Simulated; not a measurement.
# K2S, first-principles data

K₂S (anti-fluorite, Fm-3m), a = 7.3358 Å, b = 7.3358 Å, c = 7.3358 Å, α = 90.00°, β = 90.00°, γ = 90.00°; the cell used has 3 atoms.

Space group Fm-3m (No. 225), anti-fluorite; conventional cell a = 7.336 Å, b = 7.336 Å, c = 7.336 Å, α = 90.00°, β = 90.00°, γ = 90.00°.

Method: DFT-PBEsol with PAW potentials. Structure relaxed to zero pressure with the same functional. Other levels are named where they apply.

Cell and energy:

```
Quantity                                                       Value
-----------------------------------------------------  -------------
Volume per atom                                             32.90 Å³
Density                                                   1.86 g/cm³
Formation energy from the elements (no fitted shifts)  -1.08 eV/atom
```

Electronic structure:

```
Property                                                Value
----------------------------------------  -------------------
Band gap                                   2.35 eV (indirect)
Valence-band maximum                                     at X
Conduction-band minimum                                  at Γ
Smallest direct gap on the standard path              2.58 eV
Electron effective mass                   0.35 mₑ (isotropic)
HSE06 gap on the PBEsol cell                          3.39 eV
```

Mechanics:

```
Property                                                                      Result
--------------------------------------------  --------------------------------------
Bulk modulus (Birch–Murnaghan fit)                                          20.0 GPa
Pressure derivative B′                                                           4.4
Elastic constants (relaxed ions, GPa)              C11 = 36.1, C12 = 12.0, C44 = 9.0
Mechanical stability                          stable (all eigenvalues of C positive)
Hill bulk and shear moduli                                         20.1 and 10.1 GPa
Young's modulus                                                             25.9 GPa
Poisson's ratio                                                                 0.28
Debye temperature from the elastic constants                                   241 K
```

Dielectric response:

```
Quantity                                                              Result
--------------------------------------------------------  ------------------
Electronic dielectric constant ε∞ (DFPT)                                3.16
Static dielectric constant ε0 (ions relaxed, cell fixed)                6.15
Born charges (a third of the trace)                       K +0.97, S -1.93 e
```

Phonons:

```
Quantity                                                             Value
--------------------------------------------------  ----------------------
Highest zone-centre frequency (without LO–TO term)                165 cm⁻¹
Zone-centre stability                               no imaginary mode at Γ
```

Measured values beside these (the calculation is for a static lattice, so differences also hold thermal and zero-point effects unless the basis says static lattice):

| quantity | measured | PBEsol | basis and source |
|---|---|---|---|
| a (Å) | 7.391 | 7.336 | temperature not stated; as given in Syrotyuk, Shved, Condensed Matter Physics (2015), arXiv:1510.06546 |
| ΔH_f (eV/atom) | -1.31 | -1.08 | room temperature; 298 K; as given in Yubo Zhang, Daniil A. Kitchaev, Julia Yang et al., npj Computational Materials (2018), doi:10.1038/s41524-018-0065-z |

The PBEsol relaxation kept the symmetry of its start. The references are the lowest solids computed at this level, not always the standard phases.

Potentials: the later of the program's two PAW sets.
